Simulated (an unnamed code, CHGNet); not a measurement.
# Elastic constant C44 of fcc Pt: levels of theory against measurement

Reference value: 77.4 GPa (measured, 0 K, low-temperature values given for 0 K; zero-point effects included; as tabulated in Li et al. (2021), arXiv:2102.01972).

Problem. Put these levels in order of the elastic constant C44 that they give for fcc Pt, smallest first: CHGNet-r²SCAN (CHGNet), PBE (unnamed code), PBEsol (unnamed code), r²SCAN (unnamed code).

Solution. CHGNet-r²SCAN (8.5 GPa), r²SCAN (58.7 GPa), PBE (61.7 GPa), PBEsol (76.3 GPa)

Unless a cell is named, each level is at its own relaxed cell (CHGNet-r²SCAN 15.35, PBE 15.64, PBEsol 15.04, r²SCAN 15.29 Å³/atom).

Differences against the reference: CHGNet-r²SCAN -89 %, PBE -20 %, PBEsol -1.4 %, r²SCAN -24 %.

The measured value isn't corrected to a static lattice, so vibrations enter the comparison.  Density-functional levels without +SOC have no spin–orbit coupling. Each level is taken at its own relaxed cell. The density-functional runs share a 28×28×28 k mesh, but their cutoffs differ. The unnamed code's density-functional and Hartree–Fock values are scalar-relativistic unless marked +SOC, with PAW data made under PBE.

Machine-learned potentials (CHGNet-r²SCAN) are trained on DFT data, which may include these solids.

Differences are worked out from the printed values.
